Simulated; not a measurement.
**Question.** TiPbO3 (cubic perovskite, space group No. 221) is relaxed with HSE06 in a plane-wave PAW code. What lattice parameters of the conventional cell result?

**Answer.** a = 3.923 Å.

**Question.** Is it a metal or does it have a gap at this level?

**Answer.** A gap of 2.72 eV.

From experiment, for comparison: a (Å) 3.930 [extrapolated to 0 K from the high-temperature cubic phase, since the crystal is tetragonal when cold; as given in D. I. Bilc, R. Orlando, R. Shaltaf et al., Physical Review B (2008), arXiv:0805.0753] against 3.923. The calculation is for a static lattice.

Space group Pm-3m (cubic perovskite). This is a known high-temperature phase of the composition, computed here at zero pressure and temperature. Symmetry was held in the HSE06 relaxation; whether a distortion lowers the energy is not shown. No spin polarisation was allowed. The hybrid was solved on a coarse mesh, the path and, where they were found, the r²SCAN edge points; its band edges are the extreme levels among these. Scalar-relativistic: spin–orbit coupling is off unless named, which matters more the heavier the elements.

Potentials: the later of the program's two PAW sets.
